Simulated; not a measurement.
# Al₂H₂ (singlet): B2PLYP, RKS PBE0, RPA-PBE over a scan of the distance Al1–Al2, 6-31G, part 2 of 3

Gaussian basis; 6-31G, all electrons in the functionals, frozen cores in the correlation of double hybrids and RPA.

### Step 15. RKS PBE0, 2.635 Å

in.yaml

```yaml
crystal:
  periodic: [false, false, false]
  atoms:
    - {symbol: Al, position_ang: [0.000000, -0.153504, 1.308389]}
    - {symbol: Al, position_ang: [0.000000, 0.153504, -1.308389]}
    - {symbol: H, position_ang: [0.000000, 1.143898, 2.282516]}
    - {symbol: H, position_ang: [0.000000, -1.143898, -2.282516]}
basis:
  gaussian: {orbitals: 6-31G}
hamiltonian: {xc: {name: PBE0}}
```

Command:

```sh
dft run in.yaml --threads 1 --pin off --events-out ev --progress --plain --max-ram 4096MiB --backend cpu
```

The program printed, cut to the lines that bear on the results:

```text
Functional definition: PBE0
  name "PBE0"
  cite "Adamo & Barone, J. Chem. Phys. 110, 6158 (1999) doi:10.1063/1.478522"
  cite "Perdew, Burke & Ernzerhof, Phys. Rev. Lett. 77, 3865 (1996) doi:10.1103/PhysRevLett.77.3865"
  parent pbe
[...]
340 factors; integrals over basis functions are off by at most 1.5e-4 eV
[...]
mean field -13216.36924441 eV, -485.6926113551 hartree, gradient 3.7e-6 eV, S^2 0.000000; 0 other end points of the search recorded, 0 dependent functions left out
reference -13216.36927435 eV, -485.6926124554 hartree; 14, 14 occupied and 16, 16 virtual orbitals, 340 factors
Total energy: -13216.36927435 eV, -485.6926124554 hartree
```

It took 0.45 s on 1 thread of AMD EPYC 7R13, shared host.

### Step 16. RKS PBE0, 2.964 Å

in.yaml

```yaml
crystal:
  periodic: [false, false, false]
  atoms:
    - {symbol: Al, position_ang: [0.000000, -0.172688, 1.471904]}
    - {symbol: Al, position_ang: [0.000000, 0.172688, -1.471904]}
    - {symbol: H, position_ang: [0.000000, 1.124714, 2.446031]}
    - {symbol: H, position_ang: [0.000000, -1.124714, -2.446031]}
basis:
  gaussian: {orbitals: 6-31G}
hamiltonian: {xc: {name: PBE0}}
```

Launched as before.

The program printed, cut to the lines that bear on the results:

```text
Functional definition: PBE0
  name "PBE0"
  cite "Adamo & Barone, J. Chem. Phys. 110, 6158 (1999) doi:10.1063/1.478522"
  cite "Perdew, Burke & Ernzerhof, Phys. Rev. Lett. 77, 3865 (1996) doi:10.1103/PhysRevLett.77.3865"
  parent pbe
[...]
340 factors; integrals over basis functions are off by at most 1.6e-4 eV
[...]
mean field -13216.23143143 eV, -485.6875468218 hartree, gradient 1.3e-5 eV, S^2 0.000000; 0 other end points of the search recorded, 0 dependent functions left out
reference -13216.23146180 eV, -485.6875479375 hartree; 14, 14 occupied and 16, 16 virtual orbitals, 340 factors
Total energy: -13216.23146180 eV, -485.6875479375 hartree
```

It took 0.48 s on 1 thread of AMD EPYC 7R13, shared host.

From 2.635 Å: +13.3 kJ/mol.

### Step 17. RKS PBE0, 3.145 Å

in.yaml

```yaml
crystal:
  periodic: [false, false, false]
  atoms:
    - {symbol: Al, position_ang: [0.000000, -0.183234, 1.561788]}
    - {symbol: Al, position_ang: [0.000000, 0.183234, -1.561788]}
    - {symbol: H, position_ang: [0.000000, 1.114168, 2.535915]}
    - {symbol: H, position_ang: [0.000000, -1.114168, -2.535915]}
basis:
  gaussian: {orbitals: 6-31G}
hamiltonian: {xc: {name: PBE0}}
```

Same command.

The program printed, cut to the lines that bear on the results:

```text
Functional definition: PBE0
  name "PBE0"
  cite "Adamo & Barone, J. Chem. Phys. 110, 6158 (1999) doi:10.1063/1.478522"
  cite "Perdew, Burke & Ernzerhof, Phys. Rev. Lett. 77, 3865 (1996) doi:10.1103/PhysRevLett.77.3865"
  parent pbe
[...]
340 factors; integrals over basis functions are off by at most 1.7e-4 eV
[...]
mean field -13216.10118244 eV, -485.6827602595 hartree, gradient 1.4e-5 eV, S^2 0.000000; 0 other end points of the search recorded, 0 dependent functions left out
reference -13216.10121336 eV, -485.6827613958 hartree; 14, 14 occupied and 16, 16 virtual orbitals, 340 factors
Total energy: -13216.10121336 eV, -485.6827613958 hartree
```

Run time: 0.42 s. Hardware: 1 thread of AMD EPYC 7R13, shared host.

From 2.635 Å: +25.9 kJ/mol.

### Step 18. RKS PBE0, 3.678 Å

in.yaml

```yaml
crystal:
  periodic: [false, false, false]
  atoms:
    - {symbol: Al, position_ang: [0.000000, -0.214287, 1.826473]}
    - {symbol: Al, position_ang: [0.000000, 0.214287, -1.826473]}
    - {symbol: H, position_ang: [0.000000, 1.083115, 2.800600]}
    - {symbol: H, position_ang: [0.000000, -1.083115, -2.800600]}
basis:
  gaussian: {orbitals: 6-31G}
hamiltonian: {xc: {name: PBE0}}
```

The command is unchanged.

The program printed, cut to the lines that bear on the results:

```text
Functional definition: PBE0
  name "PBE0"
  cite "Adamo & Barone, J. Chem. Phys. 110, 6158 (1999) doi:10.1063/1.478522"
  cite "Perdew, Burke & Ernzerhof, Phys. Rev. Lett. 77, 3865 (1996) doi:10.1103/PhysRevLett.77.3865"
  parent pbe
[...]
340 factors; integrals over basis functions are off by at most 1.6e-4 eV
[...]
mean field -13215.77331662 eV, -485.6707114128 hartree, gradient 1.7e-5 eV, S^2 0.000000; 0 other end points of the search recorded, 0 dependent functions left out
reference -13215.77334865 eV, -485.6707125899 hartree; 14, 14 occupied and 16, 16 virtual orbitals, 340 factors
Total energy: -13215.77334865 eV, -485.6707125899 hartree
```

Wall time 0.39 s (1 thread of AMD EPYC 7R13, shared host).

From 2.635 Å: +57.5 kJ/mol.

### Step 19. RKS PBE0, 4.202 Å

in.yaml

```yaml
crystal:
  periodic: [false, false, false]
  atoms:
    - {symbol: Al, position_ang: [0.000000, -0.244816, 2.086688]}
    - {symbol: Al, position_ang: [0.000000, 0.244816, -2.086688]}
    - {symbol: H, position_ang: [0.000000, 1.052586, 3.060815]}
    - {symbol: H, position_ang: [0.000000, -1.052586, -3.060815]}
basis:
  gaussian: {orbitals: 6-31G}
hamiltonian: {xc: {name: PBE0}}
```

The command is unchanged.

The program printed, cut to the lines that bear on the results:

```text
Functional definition: PBE0
  name "PBE0"
  cite "Adamo & Barone, J. Chem. Phys. 110, 6158 (1999) doi:10.1063/1.478522"
  cite "Perdew, Burke & Ernzerhof, Phys. Rev. Lett. 77, 3865 (1996) doi:10.1103/PhysRevLett.77.3865"
  parent pbe
[...]
340 factors; integrals over basis functions are off by at most 1.6e-4 eV
[...]
mean field -13215.59806939 eV, -485.6642711960 hartree, gradient 1.6e-5 eV, S^2 0.000000; 0 other end points of the search recorded, 0 dependent functions left out
reference -13215.59810203 eV, -485.6642723954 hartree; 14, 14 occupied and 16, 16 virtual orbitals, 340 factors
Total energy: -13215.59810203 eV, -485.6642723954 hartree
```

It took 0.39 s on 1 thread of AMD EPYC 7R13, shared host.

From 2.635 Å: +74.4 kJ/mol.

### Step 20. RKS PBE0, 4.925 Å

in.yaml

```yaml
crystal:
  periodic: [false, false, false]
  atoms:
    - {symbol: Al, position_ang: [0.000000, -0.286940, 2.445725]}
    - {symbol: Al, position_ang: [0.000000, 0.286940, -2.445725]}
    - {symbol: H, position_ang: [0.000000, 1.010462, 3.419852]}
    - {symbol: H, position_ang: [0.000000, -1.010462, -3.419852]}
basis:
  gaussian: {orbitals: 6-31G}
hamiltonian: {xc: {name: PBE0}}
```

Launched as before.

The program printed, cut to the lines that bear on the results:

```text
Functional definition: PBE0
  name "PBE0"
  cite "Adamo & Barone, J. Chem. Phys. 110, 6158 (1999) doi:10.1063/1.478522"
  cite "Perdew, Burke & Ernzerhof, Phys. Rev. Lett. 77, 3865 (1996) doi:10.1103/PhysRevLett.77.3865"
  parent pbe
[...]
340 factors; integrals over basis functions are off by at most 1.6e-4 eV
[...]
mean field -13215.49790472 eV, -485.6605902123 hartree, gradient 1.8e-5 eV, S^2 0.000000; 0 other end points of the search recorded, 0 dependent functions left out
reference -13215.49793886 eV, -485.6605914671 hartree; 14, 14 occupied and 16, 16 virtual orbitals, 340 factors
Total energy: -13215.49793886 eV, -485.6605914671 hartree
```

Wall time 0.36 s (1 thread of AMD EPYC 7R13, shared host).

From 2.635 Å: +84.1 kJ/mol.

### Step 21. RKS PBE0, 5.684 Å

in.yaml

```yaml
crystal:
  periodic: [false, false, false]
  atoms:
    - {symbol: Al, position_ang: [0.000000, -0.331160, 2.822640]}
    - {symbol: Al, position_ang: [0.000000, 0.331160, -2.822640]}
    - {symbol: H, position_ang: [0.000000, 0.966242, 3.796767]}
    - {symbol: H, position_ang: [0.000000, -0.966242, -3.796767]}
basis:
  gaussian: {orbitals: 6-31G}
hamiltonian: {xc: {name: PBE0}}
```

Same command.

The program printed, cut to the lines that bear on the results:

```text
Functional definition: PBE0
  name "PBE0"
  cite "Adamo & Barone, J. Chem. Phys. 110, 6158 (1999) doi:10.1063/1.478522"
  cite "Perdew, Burke & Ernzerhof, Phys. Rev. Lett. 77, 3865 (1996) doi:10.1103/PhysRevLett.77.3865"
  parent pbe
[...]
340 factors; integrals over basis functions are off by at most 1.6e-4 eV
[...]
mean field -13215.46073114 eV, -485.6592241082 hartree, gradient 1.6e-5 eV, S^2 0.000000; 0 other end points of the search recorded, 0 dependent functions left out
reference -13215.46076739 eV, -485.6592254407 hartree; 14, 14 occupied and 16, 16 virtual orbitals, 340 factors
Total energy: -13215.46076739 eV, -485.6592254407 hartree
```

It took 0.39 s on 1 thread of AMD EPYC 7R13, shared host.

From 2.635 Å: +87.7 kJ/mol.

### Step 22. RKS PBE0, 6.978 Å

in.yaml

```yaml
crystal:
  periodic: [false, false, false]
  atoms:
    - {symbol: Al, position_ang: [0.000000, -0.406551, 3.465233]}
    - {symbol: Al, position_ang: [0.000000, 0.406551, -3.465233]}
    - {symbol: H, position_ang: [0.000000, 0.890851, 4.439360]}
    - {symbol: H, position_ang: [0.000000, -0.890851, -4.439360]}
basis:
  gaussian: {orbitals: 6-31G}
hamiltonian: {xc: {name: PBE0}}
```

Same command.

The program printed, cut to the lines that bear on the results:

```text
Functional definition: PBE0
  name "PBE0"
  cite "Adamo & Barone, J. Chem. Phys. 110, 6158 (1999) doi:10.1063/1.478522"
  cite "Perdew, Burke & Ernzerhof, Phys. Rev. Lett. 77, 3865 (1996) doi:10.1103/PhysRevLett.77.3865"
  parent pbe
[...]
340 factors; integrals over basis functions are off by at most 2.3e-4 eV
[...]
mean field -13215.44113064 eV, -485.6585038034 hartree, gradient 1.1e-5 eV, S^2 0.000000; 0 other end points of the search recorded, 0 dependent functions left out
reference -13215.44116770 eV, -485.6585051653 hartree; 14, 14 occupied and 16, 16 virtual orbitals, 340 factors
Total energy: -13215.44116770 eV, -485.6585051653 hartree
```

Run time: 0.36 s. Hardware: 1 thread of AMD EPYC 7R13, shared host.

From 2.635 Å: +89.5 kJ/mol.

### Step 23. RKS PBE0, 8.937 Å

in.yaml

```yaml
crystal:
  periodic: [false, false, false]
  atoms:
    - {symbol: Al, position_ang: [0.000000, -0.520686, 4.438060]}
    - {symbol: Al, position_ang: [0.000000, 0.520686, -4.438060]}
    - {symbol: H, position_ang: [0.000000, 0.776716, 5.412187]}
    - {symbol: H, position_ang: [0.000000, -0.776716, -5.412187]}
basis:
  gaussian: {orbitals: 6-31G}
hamiltonian: {xc: {name: PBE0}}
```

The command is unchanged.

The program printed, cut to the lines that bear on the results:

```text
Functional definition: PBE0
  name "PBE0"
  cite "Adamo & Barone, J. Chem. Phys. 110, 6158 (1999) doi:10.1063/1.478522"
  cite "Perdew, Burke & Ernzerhof, Phys. Rev. Lett. 77, 3865 (1996) doi:10.1103/PhysRevLett.77.3865"
  parent pbe
[...]
340 factors; integrals over basis functions are off by at most 1.6e-4 eV
[...]
mean field -13215.43484762 eV, -485.6582729066 hartree, gradient 6.3e-6 eV, S^2 0.000000; 0 other end points of the search recorded, 0 dependent functions left out
reference -13215.43488747 eV, -485.6582743712 hartree; 14, 14 occupied and 16, 16 virtual orbitals, 340 factors
Total energy: -13215.43488747 eV, -485.6582743712 hartree
```

Run time: 0.36 s. Hardware: 1 thread of AMD EPYC 7R13, shared host.

From 2.635 Å: +90.2 kJ/mol.

### Step 24. RPA-PBE, 2.056 Å

in.yaml

```yaml
crystal:
  periodic: [false, false, false]
  atoms:
    - {symbol: Al, position_ang: [0.000000, -0.119786, 1.020997]}
    - {symbol: Al, position_ang: [0.000000, 0.119786, -1.020997]}
    - {symbol: H, position_ang: [0.000000, 1.177616, 1.995124]}
    - {symbol: H, position_ang: [0.000000, -1.177616, -1.995124]}
basis:
  gaussian: {orbitals: 6-31G}
magnetization: {spin_polarized: true, initial_magnetization: 0}
hamiltonian: {xc: {name: PBE}}
correlation: {method: rpa, electrons: outside_noble_gas}
```

Launched as before.

The program printed, cut to the lines that bear on the results:

```text
Functional definition: PBE
  name "PBE"
  cite "Perdew, Burke & Ernzerhof, Phys. Rev. Lett. 77, 3865 (1996) doi:10.1103/PhysRevLett.77.3865"
  parent pbe
[...]
340 factors; integrals over basis functions are off by at most 1.5e-4 eV
[...]
mean field -13213.63462290 eV, -485.5921158682 hartree, gradient 1.8e-6 eV, S^2 0.579201; 13 other end points of the search recorded, 0 dependent functions left out
10 core orbitals not correlated: weight in the atoms' cores, before any rotation towards them, 1.000 or more for the frozen orbitals, at most 0.000 for the correlated occupied ones
reference -13191.66288699 eV, -484.7846694668 hartree; 4, 4 occupied and 16, 16 virtual orbitals, 340 factors
Total energy: -13195.97100424 eV, -484.9429898553 hartree
```

It took 3.8 s on 1 thread of AMD EPYC 7R13, shared host.

From the report: ⟨S²⟩ of the determinant 0.579 (pure singlet: 0.00). The determinant of RPA-PBE (⟨S²⟩ 0.58) is far from a pure spin state, so its energy mixes those of several spin states; that is harmless only where they are near-degenerate.

### Step 25. RPA-PBE, 2.343 Å

in.yaml

```yaml
crystal:
  periodic: [false, false, false]
  atoms:
    - {symbol: Al, position_ang: [0.000000, -0.136508, 1.163520]}
    - {symbol: Al, position_ang: [0.000000, 0.136508, -1.163520]}
    - {symbol: H, position_ang: [0.000000, 1.160894, 2.137647]}
    - {symbol: H, position_ang: [0.000000, -1.160894, -2.137647]}
basis:
  gaussian: {orbitals: 6-31G}
magnetization: {spin_polarized: true, initial_magnetization: 0}
hamiltonian: {xc: {name: PBE}}
correlation: {method: rpa, electrons: outside_noble_gas}
```

Launched as before.

The program printed, cut to the lines that bear on the results:

```text
Functional definition: PBE
  name "PBE"
  cite "Perdew, Burke & Ernzerhof, Phys. Rev. Lett. 77, 3865 (1996) doi:10.1103/PhysRevLett.77.3865"
  parent pbe
[...]
340 factors; integrals over basis functions are off by at most 1.5e-4 eV
[...]
mean field -13214.90918345 eV, -485.6389551047 hartree, gradient 5.0e-6 eV, S^2 0.231528; 11 other end points of the search recorded, 0 dependent functions left out
10 core orbitals not correlated: weight in the atoms' cores, before any rotation towards them, 1.000 or more for the frozen orbitals, at most 0.000 for the correlated occupied ones
reference -13192.94511095 eV, -484.8317903279 hartree; 4, 4 occupied and 16, 16 virtual orbitals, 340 factors
Total energy: -13197.48524717 eV, -484.9986372566 hartree
```

Wall time 3 s (1 thread of AMD EPYC 7R13, shared host).

From the report: ⟨S²⟩ of the determinant 0.232 (pure singlet: 0.00).

### Step 26. RPA-PBE, 2.635 Å

in.yaml

```yaml
crystal:
  periodic: [false, false, false]
  atoms:
    - {symbol: Al, position_ang: [0.000000, -0.153504, 1.308389]}
    - {symbol: Al, position_ang: [0.000000, 0.153504, -1.308389]}
    - {symbol: H, position_ang: [0.000000, 1.143898, 2.282516]}
    - {symbol: H, position_ang: [0.000000, -1.143898, -2.282516]}
basis:
  gaussian: {orbitals: 6-31G}
magnetization: {spin_polarized: true, initial_magnetization: 0}
hamiltonian: {xc: {name: PBE}}
correlation: {method: rpa, electrons: outside_noble_gas}
```

Same command.

The program printed, cut to the lines that bear on the results:

```text
Functional definition: PBE
  name "PBE"
  cite "Perdew, Burke & Ernzerhof, Phys. Rev. Lett. 77, 3865 (1996) doi:10.1103/PhysRevLett.77.3865"
  parent pbe
[...]
340 factors; integrals over basis functions are off by at most 1.5e-4 eV
[...]
mean field -13215.20153944 eV, -485.6496989891 hartree, gradient 1.1e-6 eV, S^2 0.000000; 8 other end points of the search recorded, 0 dependent functions left out
10 core orbitals not correlated: weight in the atoms' cores, before any rotation towards them, 1.000 or more for the frozen orbitals, at most 0.000 for the correlated occupied ones
reference -13193.24824269 eV, -484.8429302139 hartree; 4, 4 occupied and 16, 16 virtual orbitals, 340 factors
Total energy: -13197.95246075 eV, -485.0158070390 hartree
```

Run time: 2.7 s. Hardware: 1 thread of AMD EPYC 7R13, shared host.

From the report: ⟨S²⟩ of the determinant 0.000 (pure singlet: 0.00).

### Step 27. RPA-PBE, 2.964 Å

in.yaml

```yaml
crystal:
  periodic: [false, false, false]
  atoms:
    - {symbol: Al, position_ang: [0.000000, -0.172688, 1.471904]}
    - {symbol: Al, position_ang: [0.000000, 0.172688, -1.471904]}
    - {symbol: H, position_ang: [0.000000, 1.124714, 2.446031]}
    - {symbol: H, position_ang: [0.000000, -1.124714, -2.446031]}
basis:
  gaussian: {orbitals: 6-31G}
magnetization: {spin_polarized: true, initial_magnetization: 0}
hamiltonian: {xc: {name: PBE}}
correlation: {method: rpa, electrons: outside_noble_gas}
```

The command is unchanged.

The program printed, cut to the lines that bear on the results:

```text
Functional definition: PBE
  name "PBE"
  cite "Perdew, Burke & Ernzerhof, Phys. Rev. Lett. 77, 3865 (1996) doi:10.1103/PhysRevLett.77.3865"
  parent pbe
[...]
340 factors; integrals over basis functions are off by at most 1.6e-4 eV
[...]
mean field -13215.06751601 eV, -485.6447737189 hartree, gradient 6.6e-7 eV, S^2 0.000000; 10 other end points of the search recorded, 0 dependent functions left out
10 core orbitals not correlated: weight in the atoms' cores, before any rotation towards them, 1.000 or more for the frozen orbitals, at most 0.000 for the correlated occupied ones
reference -13193.21162500 eV, -484.8415845386 hartree; 4, 4 occupied and 16, 16 virtual orbitals, 340 factors
Total energy: -13197.91228069 eV, -485.0143304491 hartree
```

It took 2.6 s on 1 thread of AMD EPYC 7R13, shared host.

From the report: ⟨S²⟩ of the determinant 0.000 (pure singlet: 0.00).

From 2.635 Å: +3.9 kJ/mol.

### Step 28. RPA-PBE, 3.145 Å

in.yaml

```yaml
crystal:
  periodic: [false, false, false]
  atoms:
    - {symbol: Al, position_ang: [0.000000, -0.183234, 1.561788]}
    - {symbol: Al, position_ang: [0.000000, 0.183234, -1.561788]}
    - {symbol: H, position_ang: [0.000000, 1.114168, 2.535915]}
    - {symbol: H, position_ang: [0.000000, -1.114168, -2.535915]}
basis:
  gaussian: {orbitals: 6-31G}
magnetization: {spin_polarized: true, initial_magnetization: 0}
hamiltonian: {xc: {name: PBE}}
correlation: {method: rpa, electrons: outside_noble_gas}
```

The command is unchanged.

The program printed, cut to the lines that bear on the results:

```text
Functional definition: PBE
  name "PBE"
  cite "Perdew, Burke & Ernzerhof, Phys. Rev. Lett. 77, 3865 (1996) doi:10.1103/PhysRevLett.77.3865"
  parent pbe
[...]
340 factors; integrals over basis functions are off by at most 1.7e-4 eV
[...]
mean field -13214.93131453 eV, -485.6397684066 hartree, gradient 1.0e-6 eV, S^2 0.000000; 5 other end points of the search recorded, 0 dependent functions left out
10 core orbitals not correlated: weight in the atoms' cores, before any rotation towards them, 1.000 or more for the frozen orbitals, at most 0.000 for the correlated occupied ones
reference -13193.15201689 eV, -484.8393939811 hartree; 4, 4 occupied and 16, 16 virtual orbitals, 340 factors
Total energy: -13197.82907685 eV, -485.0112727643 hartree
```

It took 1.4 s on 1 thread of AMD EPYC 7R13, shared host.

From the report: ⟨S²⟩ of the determinant 0.000 (pure singlet: 0.00).

From 2.635 Å: +11.9 kJ/mol.

### Step 29. RPA-PBE, 3.678 Å

in.yaml

```yaml
crystal:
  periodic: [false, false, false]
  atoms:
    - {symbol: Al, position_ang: [0.000000, -0.214287, 1.826473]}
    - {symbol: Al, position_ang: [0.000000, 0.214287, -1.826473]}
    - {symbol: H, position_ang: [0.000000, 1.083115, 2.800600]}
    - {symbol: H, position_ang: [0.000000, -1.083115, -2.800600]}
basis:
  gaussian: {orbitals: 6-31G}
magnetization: {spin_polarized: true, initial_magnetization: 0}
hamiltonian: {xc: {name: PBE}}
correlation: {method: rpa, electrons: outside_noble_gas}
```

Same command.

The program printed, cut to the lines that bear on the results:

```text
Functional definition: PBE
  name "PBE"
  cite "Perdew, Burke & Ernzerhof, Phys. Rev. Lett. 77, 3865 (1996) doi:10.1103/PhysRevLett.77.3865"
  parent pbe
[...]
340 factors; integrals over basis functions are off by at most 1.6e-4 eV
[...]
mean field -13214.56423016 eV, -485.6262783051 hartree, gradient 2.5e-6 eV, S^2 0.000000; 4 other end points of the search recorded, 0 dependent functions left out
10 core orbitals not correlated: weight in the atoms' cores, before any rotation towards them, 1.000 or more for the frozen orbitals, at most 0.000 for the correlated occupied ones
reference -13193.07320359 eV, -484.8364976457 hartree; 4, 4 occupied and 16, 16 virtual orbitals, 340 factors
Total energy: -13197.63816628 eV, -485.0042569305 hartree
```

It took 1 s on 1 thread of AMD EPYC 7R13, shared host.

From the report: ⟨S²⟩ of the determinant 0.000 (pure singlet: 0.00).

From 2.635 Å: +30.3 kJ/mol.

### Step 30. RPA-PBE, 4.202 Å

in.yaml

```yaml
crystal:
  periodic: [false, false, false]
  atoms:
    - {symbol: Al, position_ang: [0.000000, -0.244816, 2.086688]}
    - {symbol: Al, position_ang: [0.000000, 0.244816, -2.086688]}
    - {symbol: H, position_ang: [0.000000, 1.052586, 3.060815]}
    - {symbol: H, position_ang: [0.000000, -1.052586, -3.060815]}
basis:
  gaussian: {orbitals: 6-31G}
magnetization: {spin_polarized: true, initial_magnetization: 0}
hamiltonian: {xc: {name: PBE}}
correlation: {method: rpa, electrons: outside_noble_gas}
```

The command is unchanged.

The program printed, cut to the lines that bear on the results:

```text
Functional definition: PBE
  name "PBE"
  cite "Perdew, Burke & Ernzerhof, Phys. Rev. Lett. 77, 3865 (1996) doi:10.1103/PhysRevLett.77.3865"
  parent pbe
[...]
340 factors; integrals over basis functions are off by at most 1.6e-4 eV
[...]
mean field -13214.35045663 eV, -485.6184222726 hartree, gradient 1.3e-7 eV, S^2 0.000000; 6 other end points of the search recorded, 0 dependent functions left out
10 core orbitals not correlated: weight in the atoms' cores, before any rotation towards them, 1.000 or more for the frozen orbitals, at most 0.000 for the correlated occupied ones
reference -13193.11351089 eV, -484.8379789116 hartree; 4, 4 occupied and 16, 16 virtual orbitals, 340 factors
Total energy: -13197.58926825 eV, -485.0024599609 hartree
```

Wall time 1.1 s (1 thread of AMD EPYC 7R13, shared host).

From the report: ⟨S²⟩ of the determinant 0.000 (pure singlet: 0.00).

From 2.635 Å: +35.0 kJ/mol.

(Continued in part 3 of 3.)
